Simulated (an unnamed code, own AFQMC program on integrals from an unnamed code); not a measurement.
# BNH₂ (singlet): AFQMC on the coupled-cluster ladder at scale of all distances = 1.750, cc-pVDZ

How near does AFQMC come to the top of the ladder for BNH₂ (singlet)?

Computed with the unnamed code, Gaussian basis, and an in-house AFQMC program on its integrals; all values are calculated. Level: cc-pVDZ, frozen cores.

The runs, in order: PBE (unrestricted); r2SCAN (unrestricted); PBE0 (unrestricted); B3LYP (unrestricted); wB97M-V (unrestricted); B2PLYP (unrestricted); CCSD(T) on RHF; CCSDT(Q) on RHF; Phaseless AFQMC, CISD trial on RHF; Phaseless AFQMC, single-determinant trial on RHF; UHF; CCSD(T) on UHF; CCSDT(Q) on UHF; Phaseless AFQMC, CISD trial on UHF; Phaseless AFQMC, single-determinant trial on UHF.

7 further runs of the same task are left out: 1 for a known fault of the program, 6 that didn't finish.

## (1) What is computed

The geometry derives from a PBE0/def2-TZVP stationary point (not a proven minimum). All distances are scaled together.

4 atoms, charge 0, spin multiplicity 1.

Atoms are counted from 1 here; the program's logs count them from 0.

No contacts short enough for the rule that draws bonds.

## (2) PBE (unrestricted)

The input, in.yaml:

```yaml
crystal:
  periodic: [false, false, false]
  atoms:
    - {symbol: B, position_ang: [0.000000, 0.000000, 1.504968]}
    - {symbol: N, position_ang: [0.000000, 0.000000, -0.895130]}
    - {symbol: H, position_ang: [0.000000, 1.489030, -1.851495]}
    - {symbol: H, position_ang: [0.000000, -1.489030, -1.851495]}
basis:
  gaussian: {orbitals: cc-pVDZ}
magnetization: {spin_polarized: true, initial_magnetization: 0}
hamiltonian: {xc: {name: PBE}}
output: {orbitals: {seedname: orbitals}}
```

On the command line:

```
$ dft run in.yaml --threads 1 --pin off --events-out ev --progress --plain --max-ram 1382MiB
```

The program printed:

```text
Functional definition: PBE
  name "PBE"
  cite "Perdew, Burke & Ernzerhof, Phys. Rev. Lett. 77, 3865 (1996) doi:10.1103/PhysRevLett.77.3865"
  parent pbe
  parameter kappa = 0.804
  parameter beta = 0.06672455060314922
  exchange = pbe_x(kappa = kappa, mu = beta*pi^2/3)
  correlation = pbe_c(beta = beta)
468 factors; their error is unknown
mean field evaluation 1: about -2171.5006 eV, gradient 4.7e1 eV
mean field evaluation 2: about -1939.4660 eV, gradient 1.2e2 eV
mean field evaluation 4: about -2129.8342 eV, gradient 8.9e1 eV
mean field evaluation 8: about -2183.6885 eV, gradient 1.9e-2 eV
mean field evaluation 16: about -2183.7083 eV, gradient 1.2e0 eV
mean field evaluation 32: about -2182.5277 eV, gradient 4.3e0 eV
mean field evaluation 64: about -2182.6567 eV, gradient 1.4e0 eV
mean field evaluation 96: about -2183.4759 eV, gradient 4.3e-3 eV
mean field evaluation 128: about -2165.8815 eV, gradient 3.6e1 eV
mean field evaluation 160: about -2183.4670 eV, gradient 1.1e-1 eV
mean field -2183.74758373 eV, -80.2512435049 hartree, gradient 3.4e-6 eV, S^2 0.435568; 15 other end points of the search recorded, 0 dependent functions left out
reference -2183.74761447 eV, -80.2512446344 hartree; 7, 7 occupied and 31, 31 virtual orbitals, 468 factors
Total energy: -2183.74761447 eV, -80.2512446344 hartree
```

Wall time 5.5 s (1 thread of Arm Neoverse V2, shared host).

From the report: ⟨S²⟩ of the determinant 0.436 (pure singlet: 0.00).

## (3) r2SCAN (unrestricted)

in.yaml, as its differences from that of step 2:

```diff
@@ -10,3 +10,2 @@
 magnetization: {spin_polarized: true, initial_magnetization: 0}
-hamiltonian: {xc: {name: PBE}}
-output: {orbitals: {seedname: orbitals}}
+hamiltonian: {xc: {name: r2SCAN}}
```

Launched as before.

The program printed (excerpt; [...] marks lines left out):

```text
Functional definition: r2SCAN
  name "r2SCAN"
  cite "Furness, Kaplan, Ning, Perdew & Sun, J. Phys. Chem. Lett. 11, 8208 (2020) doi:10.1021/acs.jpclett.0c02405"
  cite "Furness, Kaplan, Ning, Perdew & Sun, J. Phys. Chem. Lett. 11, 9248 (2020) doi:10.1021/acs.jpclett.0c03077"
  parent r2scan
[...]
468 factors; their error is unknown
[...]
mean field -2185.07551316 eV, -80.3000440114 hartree, gradient 3.5e-6 eV, S^2 1.358278; 22 other end points of the search recorded, 0 dependent functions left out
reference -2185.07552484 eV, -80.3000444405 hartree; 7, 7 occupied and 31, 31 virtual orbitals, 468 factors
Total energy: -2185.07552484 eV, -80.3000444405 hartree
```

It took 19 s on 1 thread of Arm Neoverse V2, shared host.

From the report: ⟨S²⟩ of the determinant 1.358 (pure singlet: 0.00). The determinant is far from a pure spin state, so its energy mixes those of several spin states (harmless only where they are near-degenerate, as at dissociation).

## (4) PBE0 (unrestricted)

in.yaml, as its differences from that of step 3:

```diff
@@ -10,2 +10,3 @@
 magnetization: {spin_polarized: true, initial_magnetization: 0}
-hamiltonian: {xc: {name: r2SCAN}}
+hamiltonian: {xc: {name: PBE0}}
+output: {orbitals: {seedname: orbitals}}
```

Launched as before.

The program printed (excerpt; [...] marks lines left out):

```text
Functional definition: PBE0
  name "PBE0"
  cite "Adamo & Barone, J. Chem. Phys. 110, 6158 (1999) doi:10.1063/1.478522"
  cite "Perdew, Burke & Ernzerhof, Phys. Rev. Lett. 77, 3865 (1996) doi:10.1103/PhysRevLett.77.3865"
  parent pbe
[...]
358 factors; integrals over basis functions are off by at most 1.7e-3 eV
[...]
mean field -2183.26125576 eV, -80.2333712815 hartree, gradient 4.9e-6 eV, S^2 1.443925; 11 other end points of the search recorded, 0 dependent functions left out
reference -2183.26128283 eV, -80.2333722765 hartree; 7, 7 occupied and 31, 31 virtual orbitals, 358 factors
Total energy: -2183.26128283 eV, -80.2333722765 hartree
```

Wall time 4.3 s (1 thread of Arm Neoverse V2, shared host).

From the report: ⟨S²⟩ of the determinant 1.444 (pure singlet: 0.00). The determinant is far from a pure spin state, so its energy mixes those of several spin states (harmless only where they are near-degenerate, as at dissociation).

## (5) B3LYP (unrestricted)

in.yaml, as its differences from that of step 4:

```diff
@@ -10,3 +10,2 @@
 magnetization: {spin_polarized: true, initial_magnetization: 0}
-hamiltonian: {xc: {name: PBE0}}
-output: {orbitals: {seedname: orbitals}}
+hamiltonian: {xc: {name: B3LYP}}
```

The command is unchanged.

The program printed (excerpt; [...] marks lines left out):

```text
Functional definition: B3LYP
  name "B3LYP"
  cite "Stephens, Devlin, Chabalowski & Frisch, J. Phys. Chem. 98, 11623 (1994) doi:10.1021/j100096a001"
  cite "Becke, Phys. Rev. A 38, 3098 (1988) doi:10.1103/PhysRevA.38.3098"
  cite "Lee, Yang & Parr, Phys. Rev. B 37, 785 (1988) doi:10.1103/PhysRevB.37.785"
  cite "Vosko, Wilk & Nusair, Can. J. Phys. 58, 1200 (1980) doi:10.1139/p80-159"
[...]
358 factors; integrals over basis functions are off by at most 1.7e-3 eV
[...]
mean field -2186.53197589 eV, -80.3535680293 hartree, gradient 3.6e-6 eV, S^2 1.215110; 10 other end points of the search recorded, 0 dependent functions left out
reference -2186.53220252 eV, -80.3535763577 hartree; 7, 7 occupied and 31, 31 virtual orbitals, 358 factors
Total energy: -2186.53220252 eV, -80.3535763577 hartree
```

Run time: 3.7 s. Hardware: 1 thread of Arm Neoverse V2, shared host.

From the report: ⟨S²⟩ of the determinant 1.215 (pure singlet: 0.00). The determinant is far from a pure spin state, so its energy mixes those of several spin states (harmless only where they are near-degenerate, as at dissociation).

## (6) wB97M-V (unrestricted)

in.yaml, as its differences from that of step 5:

```diff
@@ -10,2 +10,3 @@
 magnetization: {spin_polarized: true, initial_magnetization: 0}
-hamiltonian: {xc: {name: B3LYP}}
+hamiltonian: {xc: {name: wB97M-V}}
+output: {orbitals: {seedname: orbitals}}
```

The command is unchanged.

The program printed (excerpt; [...] marks lines left out):

```text
Functional definition: wB97M-V
  name "wB97M-V"
  cite "Mardirossian & Head-Gordon, J. Chem. Phys. 144, 214110 (2016) doi:10.1063/1.4952647"
  cite "Becke, J. Chem. Phys. 107, 8554 (1997) doi:10.1063/1.475007"
  cite "Vydrov & Van Voorhis, J. Chem. Phys. 133, 244103 (2010) doi:10.1063/1.3521275"
  # Of w^i u^j: cxij and so on, Table III.
[...]
  gx(w, u) = 1 - cx + cx01*u + cx10*w
  gss(w, u) = css00 + css04*u^4 + css10*w + css20*w^2 + css43*w^4*u^3
  gos(w, u) = cos00 + cos10*w + (cos20 + cos21*u)*w^2 + (cos60 + cos61*u)*w^6
[...]
      + integral(e_c_pw_mod_opposite_spin*gos(b97_w_opposite, b97_u_opposite)) + vv10(b, c)
358 factors; integrals over basis functions are off by at most 1.7e-3 eV
116 factors; integrals over basis functions are off by at most 2.1e-5 eV
[...]
mean field -2184.89410139 eV, -80.2933772516 hartree, gradient 1.4e-6 eV, S^2 1.438870; 6 other end points of the search recorded, 0 dependent functions left out
reference -2184.89413756 eV, -80.2933785808 hartree; 7, 7 occupied and 31, 31 virtual orbitals, 358 factors
Total energy: -2184.89413756 eV, -80.2933785808 hartree
```

Run time: 12 s. Hardware: 1 thread of Arm Neoverse V2, shared host.

From the report: ⟨S²⟩ of the determinant 1.439 (pure singlet: 0.00). The determinant is far from a pure spin state, so its energy mixes those of several spin states (harmless only where they are near-degenerate, as at dissociation).

## (7) B2PLYP (unrestricted)

in.yaml, as its differences from that of step 6:

```diff
@@ -10,3 +10,3 @@
 magnetization: {spin_polarized: true, initial_magnetization: 0}
-hamiltonian: {xc: {name: wB97M-V}}
-output: {orbitals: {seedname: orbitals}}
+hamiltonian: {xc: {name: B2PLYP}}
+correlation: {electrons: outside_noble_gas}
```

Same command.

The program printed (excerpt; [...] marks lines left out):

```text
Functional definition: B2PLYP
  name "B2PLYP"
  cite "Grimme, J. Chem. Phys. 124, 034108 (2006) doi:10.1063/1.2148954"
  cite "Becke, Phys. Rev. A 38, 3098 (1988) doi:10.1103/PhysRevA.38.3098"
  cite "Lee, Yang & Parr, Phys. Rev. B 37, 785 (1988) doi:10.1103/PhysRevB.37.785"
[...]
358 factors; integrals over basis functions are off by at most 1.7e-3 eV
[...]
mean field -2182.07871841 eV, -80.1899138354 hartree, gradient 6.3e-8 eV, S^2 1.877811; 16 other end points of the search recorded, 0 dependent functions left out
2 core orbitals not correlated: weight in the atoms' cores, before any rotation towards them, 1.000 or more for the frozen orbitals, at most 0.000 for the correlated occupied ones
reference -2182.07887141 eV, -80.1899194581 hartree; 5, 5 occupied and 31, 31 virtual orbitals, 358 factors
second order -5.72593038 eV of doubles, -0.00000000 eV of singles
Total energy: -2183.62487261 eV, -80.2467339544 hartree
```

It took 8.5 s on 1 thread of Arm Neoverse V2, shared host.

From the report: ⟨S²⟩ of the determinant 1.878 (pure singlet: 0.00). The determinant is far from a pure spin state, so its energy mixes those of several spin states (harmless only where they are near-degenerate, as at dissociation).

## (8) CCSD(T) on RHF

in.yaml, as its differences from that of step 7:

```diff
@@ -9,4 +9,3 @@
   gaussian: {orbitals: cc-pVDZ}
-magnetization: {spin_polarized: true, initial_magnetization: 0}
-hamiltonian: {xc: {name: B2PLYP}}
-correlation: {electrons: outside_noble_gas}
+magnetization: {spin_polarized: false}
+correlation: {method: ccsd_t, electrons: outside_noble_gas, hamiltonian_folder: ham}
```

Same command.

The program printed (excerpt; [...] marks lines left out):

```text
Functional definition: HF
  name "HF"
  cite "Fock, Z. Phys. 61, 126 (1930) doi:10.1007/BF01340294"
  parent pbe
[...]
358 factors; integrals over basis functions are off by at most 1.7e-3 eV
[...]
mean field -2170.67027258 eV, -79.7706611840 hartree, gradient 1.6e-6 eV, S^2 0.000000; 9 other end points of the search recorded, 0 dependent functions left out; unrestricted orbitals would lower it
[...]
determinant -2170.67027258 eV, -79.7706611840 hartree, with singles and doubles -2179.53394848 eV, -80.0963952654 hartree
determinant -2167.15723431 eV, -79.6415594090 hartree, with singles and doubles -2176.08138044 eV, -79.9695157304 hartree
determinant -2162.75863108 eV, -79.4799137218 hartree, with singles and doubles -2173.15341012 eV, -79.8619148058 hartree
unrestricted determinant -2174.77611993 eV, -79.9215482913 hartree, S^2 2.5156
2 core orbitals not correlated: weight in the atoms' cores, before any rotation towards them, 1.000 or more for the frozen orbitals, at most 0.000 for the correlated occupied ones
reference -2170.67027258 eV, -79.7706611840 hartree; 5, 5 occupied and 31, 31 virtual orbitals, 358 factors
second order -7.48876300 eV of doubles, -0.00000000 eV of singles
cycle   1  -8.86370928 eV  change   -3.3e-5 eV  update   2.8e-2
[...]
cycle  13  -8.98433362 eV  change    7.6e-6 eV  update   1.1e-5
perturbative correction -1.14224072 eV, -0.0419765724 hartree
WARN: the results are in doubt because among natural orbitals full CI differs from the method by -0.080 eV
Total energy: -2180.79684692 eV, -80.1428059271 hartree
In doubt: among natural orbitals full CI differs from the method by -0.080 eV
```

Run time: 1.7 s. Hardware: 1 thread of Arm Neoverse V2, shared host.

From the report: correlation -10.1266 eV; T1 0.132; largest double amplitude 0.17. Mind the lines of doubt at the end of the log.

This run also writes the integrals to the folder ham.

## (9) CCSDT(Q) on RHF

in.yaml, as its differences from that of step 8:

```diff
@@ -10,2 +10,2 @@
 magnetization: {spin_polarized: false}
-correlation: {method: ccsd_t, electrons: outside_noble_gas, hamiltonian_folder: ham}
+correlation: {method: ccsdt_q, electrons: outside_noble_gas}
```

Launched as before.

The program printed (excerpt; [...] marks lines left out):

```text
Functional definition: HF
  name "HF"
  cite "Fock, Z. Phys. 61, 126 (1930) doi:10.1007/BF01340294"
  parent pbe
[...]
686 factors; integrals over basis functions are off by at most 1.9e-7 eV
[...]
mean field -2170.67031216 eV, -79.7706626387 hartree, gradient 1.6e-6 eV, S^2 0.000000; 9 other end points of the search recorded, 0 dependent functions left out; unrestricted orbitals would lower it
[...]
determinant -2170.67031216 eV, -79.7706626387 hartree, with singles and doubles -2179.53397634 eV, -80.0963962893 hartree
determinant -2167.15726983 eV, -79.6415607144 hartree, with singles and doubles -2176.08143652 eV, -79.9695177912 hartree
determinant -2162.75869961 eV, -79.4799162403 hartree, with singles and doubles -2173.15336279 eV, -79.8619130663 hartree
unrestricted determinant -2174.77615381 eV, -79.9215495364 hartree, S^2 2.5156
2 core orbitals not correlated: weight in the atoms' cores, before any rotation towards them, 1.000 or more for the frozen orbitals, at most 0.000 for the correlated occupied ones
reference -2170.67031216 eV, -79.7706626387 hartree; 5, 5 occupied and 31, 31 virtual orbitals, 686 factors
second order -7.48880192 eV of doubles, -0.00000000 eV of singles
cycle   1  -7.64572404 eV  change   -1.6e-1 eV  update   2.2e-1
[...]
cycle  36  -10.05824912 eV  change   -2.7e-8 eV  update   4.2e-7
perturbative correction -1.21423662 eV, -0.0446223727 hartree
WARN: the results are in doubt because among natural orbitals full CI differs from the method by +0.403 eV
Total energy: -2181.94279789 eV, -80.1849188487 hartree
In doubt: among natural orbitals full CI differs from the method by +0.403 eV
```

Run time: 6 s. Hardware: 1 thread of Arm Neoverse V2, shared host.

From the report: correlation -11.2725 eV; T1 0.199; largest double amplitude 0.51. The program marks this result as in doubt; its last lines say why.

## (10) Phaseless AFQMC, CISD trial on RHF

It reads the integrals that the CCSD(T) run on this determinant wrote.

On the command line:

```
$ afqmc ham --method phaseless --trial cisd --walkers 60 --populations 1 --least-time 40 --time-step 0.005 --steps-per-block 50 --equilibration-blocks 40 --max-blocks 300 --target-error 0.00076 --factor-cut 1e-05 --seed 8925 --release-times 0.24,0.51,0.99,1.62,2.4 --release-step 0.03 --release-every 4 --taylor-order 6
```

The program printed:

```text
orbitals 36  electrons 5 5  factors 239 of 358
reference energy -79.77066118 Eh
CCSD correlation -0.33016785 Eh in 17 cycles, weight of the determinant in the CISD state 0.5817
energy of the start -80.100829 Eh
 block  time / (1/Eh)  mean weight  energy / Eh
     1     0.250  1.0012  -80.093122
     2     0.500  1.0009  -80.095861
     3     0.750  0.9983  -80.096350
     4     1.000  0.9987  -80.102975
     5     1.250  1.0015  -80.108612
     6     1.500  1.0014  -80.113966
     7     1.750  0.9994  -80.104029
     8     2.000  0.9984  -80.114974
     9     2.250  0.9992  -80.121855
    10     2.500  1.0013  -80.101204
    17     4.250  1.0015  -80.123864
    25     6.250  1.0029  -80.132564
    33     8.250  1.0004  -80.112629
    41    10.250  1.0008  -80.143027
    49    12.250  0.9989  -80.099105
    57    14.250  0.9983  -80.112372
    65    16.250  1.0014  -80.099084
    73    18.250  0.9994  -80.125057
    81    20.250  1.0012  -80.114424
    89    22.250  1.0009  -80.116907
    97    24.250  0.9968  -80.119298
   105    26.250  0.9999  -80.117524
   113    28.250  1.0006  -80.122239
   121    30.250  1.0002  -80.115781
   129    32.250  1.0031  -80.158419
   137    34.250  1.0006  -80.110120
   145    36.250  0.9982  -80.117779
   153    38.250  1.0016  -80.119571
   161    40.250  0.9982  -80.099158
   169    42.250  0.9994  -80.144036
   177    44.250  1.0039  -80.120001
   185    46.250  1.0010  -80.105415
   193    48.250  0.9976  -80.125898
   201    50.250  0.9974  -80.123144
   209    52.250  1.0030  -80.153842
   217    54.250  0.9998  -80.121115
   225    56.250  0.9999  -80.120373
   233    58.250  1.0014  -80.134597
   241    60.250  1.0003  -80.117732
   249    62.250  1.0011  -80.105196
   257    64.250  0.9997  -80.146731
   265    66.250  1.0063  -80.163996
   273    68.250  0.9986  -80.130198
   281    70.250  1.0022  -80.120378
   289    72.250  0.9894  -80.166077
   297    74.250  0.9971  -80.118250
   305    76.250  0.9990  -80.098965
   313    78.250  0.9996  -80.105143
   321    80.250  1.0014  -80.149113
   329    82.250  0.9995  -80.139389
   337    84.250  1.0022  -80.142248
blocks merged  error / Eh  count
     1  0.001159  300
     2  0.001390  150
     4  0.001601  75
     8  0.001983  37
    16  0.002125  18
    32  0.001859  9
released: time / (1/Eh)  energy / Eh  error  mean overlap
  0.24  -80.130233  0.004877  0.9990
  0.51  -80.127388  0.002838  1.0001
  0.99  -80.133655  0.004461  1.0206
  1.62  -80.146712  0.008856  0.9708
  2.40  -80.093628  0.027031  1.0343
energy -80.125002 +/- 0.002125 Eh
```

Energy -2180.3124 ± 0.0578 eV. Caveats: constraint bias not in the error; error above the target; large difference.

## (11) Phaseless AFQMC, single-determinant trial on RHF

It reads the integrals that the CCSD(T) run on this determinant wrote.

On the command line:

```
$ afqmc ham --method phaseless --trial hf --walkers 120 --populations 1 --least-time 40 --time-step 0.005 --steps-per-block 20 --equilibration-blocks 160 --max-blocks 600 --target-error 0.00228 --factor-cut 1e-05 --seed 4062 --taylor-order 6
```

The program printed:

```text
orbitals 36  electrons 5 5  factors 239 of 358
reference energy -79.77066118 Eh
CCSD correlation -0.33016785 Eh in 17 cycles, weight of the determinant in the CISD state 0.5817
energy of the start -79.770661 Eh
 block  time / (1/Eh)  mean weight  energy / Eh
     1     0.100  1.0021  -79.822759
     2     0.200  1.0026  -79.874634
     3     0.300  1.0008  -79.910465
     4     0.400  0.9996  -79.933605
     5     0.500  1.0013  -79.955891
     6     0.600  0.9994  -79.973776
     7     0.700  1.0038  -79.993553
     8     0.800  1.0026  -79.999475
     9     0.900  1.0014  -80.013797
    10     1.000  1.0027  -80.023428
    20     2.000  1.0010  -80.065423
    39     3.900  1.0022  -80.108159
    58     5.800  0.9966  -80.050454
    77     7.700  1.0012  -80.111300
    96     9.600  0.9998  -80.112191
   115    11.500  1.0001  -80.088242
   134    13.400  0.9984  -80.111598
   153    15.300  1.0010  -80.131963
   172    17.200  0.9993  -80.109877
   191    19.100  1.0012  -80.123830
   210    21.000  0.9989  -80.095534
   229    22.900  1.0010  -80.137773
   248    24.800  0.9996  -80.042876
   267    26.700  1.0008  -80.168502
   286    28.600  0.9992  -80.083460
   305    30.500  0.9987  -80.106285
   324    32.400  0.9980  -80.118993
   343    34.300  1.0003  -80.095570
   362    36.200  1.0014  -80.252598
   381    38.100  1.0012  -80.108583
   400    40.000  1.0010  -80.081424
   419    41.900  0.9981  -80.122451
   438    43.800  1.0010  -80.192077
   457    45.700  1.0008  -80.209780
   476    47.600  1.0020  -80.111537
   495    49.500  1.0019  -80.085914
   514    51.400  0.9992  -80.150944
   533    53.300  1.0017  -80.235486
   552    55.200  1.0009  -80.176896
   571    57.100  1.0039  -80.106042
   590    59.000  1.0026  -80.196844
   609    60.900  0.9991  -80.101838
   628    62.800  1.0000  -80.133395
   647    64.700  0.9987  -80.104506
   666    66.600  0.9992  -80.143506
   685    68.500  0.9997  -80.121905
   704    70.400  0.9992  -80.074832
   723    72.300  1.0017  -80.118761
   742    74.200  0.9999  -80.103015
blocks merged  error / Eh  count
     1  0.001965  600
     2  0.002511  300
     4  0.003180  150
     8  0.003960  75
    16  0.004824  37
    32  0.005786  18
    64  0.005170  9
energy -80.124203 +/- 0.005786 Eh
```

Energy -2180.2906 ± 0.1574 eV. Caveats: constraint bias not in the error; error above the target; large difference.

## (12) UHF

in.yaml, as its differences from that of step 9:

```diff
@@ -9,3 +9,4 @@
   gaussian: {orbitals: cc-pVDZ}
-magnetization: {spin_polarized: false}
-correlation: {method: ccsdt_q, electrons: outside_noble_gas}
+magnetization: {spin_polarized: true, initial_magnetization: 0}
+hamiltonian: {xc: hf}
+output: {orbitals: {seedname: orbitals}}
```

On the command line:

```
$ dft run in.yaml --threads 1 --pin off --events-out ev --progress --plain --max-ram 1382MiB
```

The program printed (excerpt; [...] marks lines left out):

```text
Functional definition: HF
  name "HF"
  cite "Fock, Z. Phys. 61, 126 (1930) doi:10.1007/BF01340294"
  parent pbe
[...]
358 factors; integrals over basis functions are off by at most 1.7e-3 eV
[...]
mean field -2174.77611994 eV, -79.9215482915 hartree, gradient 3.2e-6 eV, S^2 2.515528; 8 other end points of the search recorded, 0 dependent functions left out
reference -2174.77611994 eV, -79.9215482915 hartree; 7, 7 occupied and 31, 31 virtual orbitals, 358 factors
Total energy: -2174.77611994 eV, -79.9215482915 hartree
```

Wall time 0.81 s (1 thread of Arm Neoverse V2, shared host).

From the report: ⟨S²⟩ of the determinant 2.516 (pure singlet: 0.00). The determinant is far from a pure spin state, so its energy mixes those of several spin states (harmless only where they are near-degenerate, as at dissociation).

(Continued in part 2 of 2.)
